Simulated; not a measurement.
# SO2 (sulfur dioxide) at revPBE/def2-TZVPP

Aim: the vertical ionisation energy of SO2 (sulfur dioxide) at revPBE/def2-TZVPP, from 2 runs. 

Program for the calculation: unnamed code.

41 further runs of the same task are left out: 1 that didn't finish, 40 set aside as unsound or not needed.

**Experimental background.**

NIST CCCBDB quotes, for the gas: vertical ionisation energy 12.5 eV.

How close the calculation comes is told below.

## Step 1: Starting point

SO2 has 3 atoms, charge 0, and is taken as a singlet. As SMILES, `O=S=O`. Geometry: relaxed at PBE0-D4/def2-TZVP.

Bond lengths: O1–S2 1.431 Å, S2–O3 1.431 Å. Angles: O1–S2–O3 118.9°.

## Step 2: A single-point energy at revPBE/def2-TZVPP

job.yaml

```yaml
crystal:
  periodic: [false, false, false]
  atoms:
    - {symbol: O, position_ang: [-0.974420, 0.645900, -0.459510]}
    - {symbol: S, position_ang: [0.269520, 0.357380, 0.186790]}
    - {symbol: O, position_ang: [0.704900, -1.003280, 0.272720]}
basis:
  gaussian:
    orbitals: def2-TZVPP
accuracy: high
hamiltonian:
  xc: {name: revPBE}
output: {orbitals: {seedname: orbitals}}
```

Command:

```bash
$ dft run job.yaml --threads 1 --pin off --max-ram 3480MiB --events-out events.jsonl --progress --plain --runs-dir runs
```

Output:

```text
Warning: RAYON_NUM_THREADS=1 ignored (pool sized by the plan → 1); use --threads N
Functional definition: revPBE
  name "revPBE"
  parameter kappa = 1.245
  parameter beta = 0.06672455060314922
  exchange = pbe_x(kappa = kappa, mu = beta*pi^2/3)
  correlation = pbe_c(beta = beta)
1620 factors; integrals over basis functions are off by at most 3.2e-9 eV
mean field evaluation 1: about -14918.3941 eV, gradient 7.8e1 eV
mean field evaluation 2: about -14864.1089 eV, gradient 1.9e2 eV
mean field evaluation 4: about -14928.1134 eV, gradient 5.6e0 eV
mean field evaluation 8: about -14928.1705 eV, gradient 3.0e-2 eV
mean field evaluation 16: about -14928.1705 eV, gradient 2.0e-5 eV
mean field -14928.17054979 eV, -548.6001490275 hartree, gradient 3.4e-8 eV, S^2 0.000000; 0 other end points of the search recorded, 0 dependent functions left out
reference -14928.17055237 eV, -548.6001491223 hartree; 16, 16 occupied and 88, 88 virtual orbitals, 1620 factors
Total energy: -14928.17055237 eV, -548.6001491223 hartree
```

Wall time 3.9 s (1 thread of Arm Neoverse V1, shared host); peak memory 0.2 GiB.

## Step 3: The doublet cation

run.yaml

```yaml
crystal:
  periodic: [false, false, false]
  atoms:
    - {symbol: O, position_ang: [-0.974420, 0.645900, -0.459510]}
    - {symbol: S, position_ang: [0.269520, 0.357380, 0.186790]}
    - {symbol: O, position_ang: [0.704900, -1.003280, 0.272720]}
basis:
  gaussian:
    orbitals: def2-TZVPP
total_charge: 1
magnetization:
  spin_polarized: true
  initial_magnetization: 1
hamiltonian:
  xc: {name: revPBE}
accuracy: high
output: {orbitals: {seedname: orbitals}}
```

Command:

```bash
$ dft run run.yaml --threads 1 --pin off --max-ram 3480MiB --events-out events.jsonl --progress --plain --runs-dir runs
```

Output, cut to the lines that bear on the results:

```text
Warning: RAYON_NUM_THREADS=1 ignored (pool sized by the plan → 1); use --threads N
[... 6 set-up lines as earlier in the session ...]
1620 factors; integrals over basis functions are off by at most 3.2e-9 eV
mean field evaluation 1: about -14892.8389 eV, gradient 8.4e1 eV
mean field evaluation 2: about -14747.2695 eV, gradient 2.0e2 eV
mean field evaluation 4: about -14915.6496 eV, gradient 1.2e1 eV
mean field evaluation 8: about -14916.1997 eV, gradient 3.5e-1 eV
mean field evaluation 16: about -14916.2002 eV, gradient 6.1e-5 eV
mean field evaluation 32: about -14915.3616 eV, gradient 3.5e-3 eV
mean field evaluation 64: about -14914.7634 eV, gradient 2.5e-2 eV
mean field -14916.20018957 eV, -548.1602464031 hartree, gradient 4.9e-8 eV, S^2 0.753709; 7 other end points of the search recorded, 0 dependent functions left out
reference -14916.20019204 eV, -548.1602464937 hartree; 16, 15 occupied and 88, 89 virtual orbitals, 1620 factors
Total energy: -14916.20019204 eV, -548.1602464937 hartree
```

Wall time 15 s (1 thread of Arm Neoverse V1, shared host); peak memory 0.25 GiB.

## Step 4: Summary of results

At revPBE/def2-TZVPP:

| quantity | value |
| --- | --- |
| singlet SO2: total energy | -548.60015 Eh |
| singlet SO2: HOMO energy | -7.83 eV |
| singlet SO2: LUMO energy | -4.17 eV |
| singlet SO2: HOMO–LUMO gap | 3.66 eV |
| doublet cation: total energy | -548.16025 Eh |
| doublet cation: HOMO energy (highest over α and β) | -17.11 eV |
| doublet cation: LUMO energy (lowest over α and β) | -16.14 eV |
| doublet cation: ⟨S²⟩ | 0.754 |
| vertical ionisation energy (to the doublet cation) | 11.970 eV |

The vertical ionisation energy comes to 11.97 eV (1155 kJ/mol). −ε(HOMO) before ionisation, 7.83 eV, is 4.14 eV below this ionisation energy. The measured vertical value is 12.50 eV (NIST CCCBDB): this level is 0.53 eV (4 %) too low.
